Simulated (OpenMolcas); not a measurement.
# C2H7N (dimethylamine) at revTPSS/3-21G

What is the energy change on altering one bond length of C2H7N (dimethylamine) at revTPSS/3-21G? 

The results are computed with OpenMolcas 26.06.

**What was measured.**

From NIST CCCBDB, for the gas: dipole moment 1.03 D.

How close the calculation comes is told below.

**1. The structure to begin with**

C2H7N has 10 atoms, charge 0, and is taken as a singlet. SMILES: `CNC`. The coordinates come from a PBE0-D4/def2-TZVP relaxation.

Bond lengths: C1–N2 1.445 Å, N2–C3 1.445 Å, C1–H4 1.092 Å, C1–H5 1.094 Å, C1–H6 1.104 Å, N2–H7 1.011 Å, C3–H8 1.094 Å, C3–H9 1.092 Å, C3–H10 1.104 Å. Some angles: C1–N2–C3 112.8°, C1–N2–H7 109.8°, C3–N2–H7 109.8°, N2–C1–H4 110.0°, N2–C1–H5 109.4°, N2–C1–H6 114.0°, N2–C3–H8 109.4°, N2–C3–H9 110.0°, N2–C3–H10 114.0°, H4–C1–H5 107.5°.

**2. Energy and gradient at revTPSS/3-21G**

Input file job.inp:

```
* C2H7N Kohn-Sham DFT
&GATEWAY
BasLib
$CurrDir
Coord
10
angstrom
C       -0.856700       0.407300      -0.748800
N       -0.459900      -0.174400       0.512500
C        0.945800      -0.503900       0.558500
H       -1.910600       0.690500      -0.714000
H       -0.740700      -0.334800      -1.544500
H       -0.268400       1.295100      -1.038900
H       -0.689100       0.456900       1.268600
H        1.158300      -1.294800      -0.167100
H        1.207400      -0.885700       1.547500
H        1.613700       0.343700       0.326200
Basis
3-21G
Group
NoSym
&SEWARD
&SCF
KSDFT
2
1.0 MGGA_X_REVTPSS
1.0 MGGA_C_REVTPSS
PrOrbitals
1 1
&ALASKA
```

The basis set 3-21G is read from a file made from the Basis Set Exchange's data (not shown).

Run with:

```
$ export MOLCAS_MEM=1860
$ pymolcas job.inp > job.log
```

The log of the run:

```text
--- Start Module: gateway ---
[...]
--- Stop Module: gateway /rc=_RC_ALL_IS_WELL_ ---
[...]
      Basis functions           41
[...]
--- Start Module: scf ---
[...]
       Convergence after  11 Iterations
[...]
::    Total KS-DFT energy                            -134.4003553051
[...]
      Total spin, S                                     0.0000000000
[...]
      Total electronic charge=   26.000000
      Total            charge=   -0.000000
[...]
      Dipole Moment (debye):
      Origin of the operator (angstrom)=   -0.1109   -0.0739    0.1014
                   X=  4.1808E-01               Y=  9.6267E-01               Z=  9.4466E-02           Total=  1.0538E+00
      Quadrupole Moment (debye*angstrom):
[...]
--- Stop Module: scf /rc=_RC_ALL_IS_WELL_ ---
[...]
--- Start Module: alaska ---
[...]
 *              Molecular gradients               *
 **************************************************
  Irreducible representation: a
 ------------------------------------------------------------------------------------------
                              X                       Y                       Z
 ------------------------------------------------------------------------------------------
  C1                5.66552579452440E-03   -5.44391137555245E-03    1.71330657806950E-02
  N2                1.26150256138757E-02    1.21552423733955E-02   -8.91826712849664E-03
  C3               -1.77499695648846E-02    6.37578157560253E-03    7.39747206900399E-05
  H4                5.37010589497067E-03   -1.48451511466663E-03   -8.03874927796155E-04
  H5               -1.23669413977643E-03    3.90615566016916E-03    3.56372366212021E-03
  H6               -3.72724492970833E-03   -6.32469658541002E-03    3.26556763941699E-03
  H7                6.22407690772597E-03   -9.12273561712951E-03   -1.49328174446981E-02
  H8               -5.42791721786506E-04    3.57053496947346E-03    4.10360328634418E-03
[...]
--- Stop Module: alaska /rc=_RC_ALL_IS_WELL_ ---
[...]
```

It took 8.1 s on 1 thread of Arm Neoverse V1, shared host; peak memory 0.37 GiB.

**3. The distorted shape**

Input file job.inp:

```
&GATEWAY
 BasLib
 $CurrDir
 Coord
 10
 angstrom
 C        0.724146      -0.017499      -0.801000
 N        1.120946      -0.599199       0.460300
 C        2.526646      -0.928699       0.506300
 H       -1.910600       0.690500      -0.714000
 H        0.840146      -0.759599      -1.596700
 H        1.312446       0.870301      -1.091100
 H        0.891746       0.032101       1.216400
 H        2.739146      -1.719599      -0.219300
 H        2.788246      -1.310499       1.495300
 H        3.194546      -0.081099       0.274000
 Basis
 3-21G
 Group
 NoSym

&SEWARD

&SCF
 KSDFT
 2
 1.0 MGGA_X_REVTPSS
 1.0 MGGA_C_REVTPSS
 PrOrbitals
 1 1

&ALASKA
```

The basis set 3-21G is read from a file made from the Basis Set Exchange's data (not shown).

Run with:

```
$ export MOLCAS_MEM=1860
$ pymolcas job.inp > job.log
```

The log of the run:

```text
--- Start Module: gateway ---
[...]
--- Stop Module: gateway /rc=_RC_ALL_IS_WELL_ ---
[...]
      Basis functions           41
[...]
--- Start Module: scf ---
[...]
       Convergence after  19 Iterations
[...]
::    Total KS-DFT energy                            -134.2091531168
[...]
      Total spin, S                                     0.0000000000
[...]
      Total electronic charge=   26.000000
      Total            charge=   -0.000000
[...]
      Dipole Moment (debye):
      Origin of the operator (angstrom)=    1.4346   -0.4892    0.0504
                   X=  3.3518E+00               Y=  6.4696E-02               Z=  6.9439E-01           Total=  3.4236E+00
      Quadrupole Moment (debye*angstrom):
[...]
--- Stop Module: scf /rc=_RC_ALL_IS_WELL_ ---
[...]
--- Start Module: alaska ---
[...]
 *              Molecular gradients               *
 **************************************************
  Irreducible representation: a
 ------------------------------------------------------------------------------------------
                              X                       Y                       Z
 ------------------------------------------------------------------------------------------
  C1               -7.71438381931677E-03    1.21500249750999E-02   -7.66225492125905E-05
  N2                3.68472489963314E-02   -1.51529045389527E-02    9.64458274394087E-03
  C3               -2.79048039059071E-02    1.87491724836070E-02    3.67338485984625E-03
  H4               -3.30428422309845E-02    8.43362136523718E-03    1.59724239928947E-03
  H5                9.14090996140393E-03    3.77694354501878E-03    2.80779018897270E-03
  H6                2.06663657254114E-02   -1.76257597085225E-02   -3.09392105247364E-03
  H7                4.75890907766097E-03   -1.14790165125989E-02   -1.40593342089801E-02
  H8               -1.23679018389078E-03    3.56485364777059E-03    3.68247966661484E-03
[...]
--- Stop Module: alaska /rc=_RC_ALL_IS_WELL_ ---
[...]
```

It took 11 s on 1 thread of Arm Neoverse V1, shared host; peak memory 0.37 GiB.

**4. Results**

Level: revTPSS/3-21G.

```
                                                         quantity          value
                                        first shape: total energy  -134.40036 Eh
                                       first shape: dipole moment         1.05 D
                                         first shape: HOMO energy       -4.33 eV
                                         first shape: LUMO energy        2.80 eV
                                       first shape: HOMO–LUMO gap        7.12 eV
                            first shape: largest force on an atom     1.011 eV/Å
                                    distorted shape: total energy  -134.20915 Eh
                                   distorted shape: dipole moment         3.42 D
                                     distorted shape: HOMO energy       -5.07 eV
                                     distorted shape: LUMO energy       -3.65 eV
                                   distorted shape: HOMO–LUMO gap        1.42 eV
                        distorted shape: largest force on an atom     2.108 eV/Å
energy change with the C1–H4 bond stretched from 1.092 to 2.730 Å       5.203 eV
```

In words: One bond (distorted shape) is far stretched, which a spin-restricted single reference describes badly; a broken-symmetry solution may lie lower. With the C1–H4 bond stretched from 1.092 to 2.730 Å the energy rises by 5.20 eV (502 kJ/mol). The first shape isn't relaxed at this level, so the change isn't measured from a minimum. A restricted reference can't describe the breaking bond well at this length. The largest force (first shape) is 1.01 eV/Å: the shape isn't a stationary point for this species at this level. The measured dipole moment is 1.03 D (NIST CCCBDB); the computed value is 0.02 D (2.3 %) too high.
